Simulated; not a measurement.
## Property card for Y

Y:
```
Y
1.0
    3.59944     0.00000     0.00000
   -1.79972     3.11721     0.00000
    0.00000     0.00000     5.57916
Y
2
Direct
  0.33333   0.66667   0.75000
  0.66667   0.33333   0.25000
```

Space group P6_3/mmc (No. 194), hcp (Mg type); conventional cell a = 3.599 Å, b = 3.599 Å, c = 5.579 Å, α = 90.00°, β = 90.00°, γ = 120.00°.

Method: the unnamed program at the PBEsol level (PAW). The cell and atoms are relaxed at this level. Other levels are named where they apply.

### Cell and energy

| Item | Result |
|---|---|
| Volume per atom | 31.30 Å³ |
| Density | 4.72 g/cm³ |

### Electronic structure

| Item | Result |
|---|---|
| Electronic character | metallic (no gap) |
| Density of states at the Fermi level | 2.1 states/eV per atom (mean over ±0.08 eV) |

Measured values beside these (the calculation is for a static lattice, so differences also hold thermal and zero-point effects unless the basis says static lattice):

```tsv
quantity	measured	PBEsol	basis and source
V (Å³/atom)	32.95	31.30	static lattice; 0 K; as given in K. Lejaeghere, V. Van Speybroeck, G. Van Oost et al., Critical reviews in solid state and materials sciences (2013), arXiv:1204.2733
```

The cell was relaxed with PBEsol under the symmetry of its start. The run is not spin-polarised. Axis ratios of metals converge slowly with the k-mesh, so a and c are less sure than the volume. Scalar-relativistic: spin–orbit coupling is off unless named, which matters more the heavier the elements.

Potentials: the later of the program's two PAW sets.
